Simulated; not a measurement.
According to the unnamed program at the r²SCAN+D4 level (PAW), WS2 in the hexagonal phase (P6_3/mmc; W on 2c, S on 4f) relaxes to a = 3.172 Å, c = 12.552 Å. W has 6 nearest neighbours from 2.41 Å (trigonal prismatic); S has 3 nearest neighbours from 2.41 Å (trigonal pyramidal). Its formation energy from the elements is -89 kJ/mol of atoms, with no fitted shifts.

The Kohn–Sham gap is 1.18 eV (indirect). The valence maximum lies at Γ and the conduction minimum on the K–Γ line, 48 % of the way from K (6 equivalent valleys). HSE06 on the same cell gives 1.60 eV. Gap from r²SCAN+D4 with spin–orbit coupling: 1.13 eV. Electrons at the band edge weigh 0.51, 0.53, 0.59 mₑ (principal values). The hole mass is 0.64, 0.64, 0.74 mₑ (principal values).

An equation-of-state fit gives a bulk modulus of 36.9 GPa. The relaxed-ion elastic constants in GPa are C11 = 253, C12 = 58.7, C13 = 8.6, C33 = 44.6, C44 = 14.3. The elastic constants imply a Debye temperature near 293 K. Perturbation theory gives ε∞ = 13.2 (xx = yy), 5.31 (zz). Letting the ions move raises it to ε0 = 13.2 (xx = yy), 5.32 (zz). Born charges are W -0.38, S +0.19 e. The phonon dispersion is stable (no imaginary branch). Without the LO–TO term the highest mode at Γ lies at 443 cm⁻¹. Bader charges are W +1.46, S -0.73 e.

Measured, for comparison: gap (eV) 1.35 [bulk 2H; room temperature; as given in Carlos M. O. Bastos, Rafael Besse, Juarez L. F. Da Silva et al., Physical Review Materials (2019), arXiv:1903.08112] against 1.18 (1.13 with spin–orbit coupling); HSE06 1.60; a (Å) 3.153 [room temperature; 300 K; as given in arXiv:1605.07067] against 3.172; c (Å) 12.323 [room temperature; 300 K; as given in arXiv:1605.07067] against 12.552. The calculation is for a static lattice.

The cell was relaxed with r²SCAN+D4 under the symmetry of its start. No spin polarisation was allowed. The references are the lowest solids computed at this level, not always the standard phases. Scalar-relativistic: spin–orbit coupling is off unless named, which matters more the heavier the elements.

Potentials: the earlier of the program's two PAW sets. The files were generated under PBE; for other functionals the program regenerates the frozen cores, and for LDA and PBEsol the local potential too.
